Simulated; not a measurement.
According to r²SCAN (plane waves, PAW), ZrSe2 in the CdI2 type structure (P-3m1) relaxes to a = 3.810 Å, c = 6.414 Å. Zr has 6 nearest neighbours from 2.70 Å (octahedral); Se has 3 nearest neighbours from 2.70 Å (trigonal pyramidal). Its formation energy from the elements is -1579 meV/atom, with no fitted shifts.

The Kohn–Sham gap is 0.76 eV (indirect). The valence maximum lies at Γ and the conduction minimum at L (3 equivalent valleys).

Measured, for comparison: gap (eV) 1.18 [fundamental, indirect; temperature not stated; sources disagree; as given in Miłosz Rybak, Tomasz Woźniak, Magdalena Birowska et al., Nanomaterials (2022), arXiv:2210.12074] against 0.76 (no spin–orbit coupling); a (Å) 3.770 [temperature not stated; as given in Torbjörn Björkman, The Journal of Chemical Physics (2014), arXiv:1406.2436] against 3.810; c (Å) 6.122 [temperature not stated; as given in Torbjörn Björkman, The Journal of Chemical Physics (2014), arXiv:1406.2436] against 6.414. The calculation is for a static lattice.

Symmetry was held in the r²SCAN relaxation. The run is not spin-polarised. A crystal of weakly bound layers computed without a dispersion correction: the cell and the soft elastic constants depend strongly on that. The references are the lowest solids computed at this level, not always the standard phases. Scalar-relativistic: spin–orbit coupling is off unless named, which matters more the heavier the elements.

Potentials: the earlier of the program's two PAW sets. The files were generated under PBE; for other functionals the program regenerates the frozen cores, and for LDA and PBEsol the local potential too.
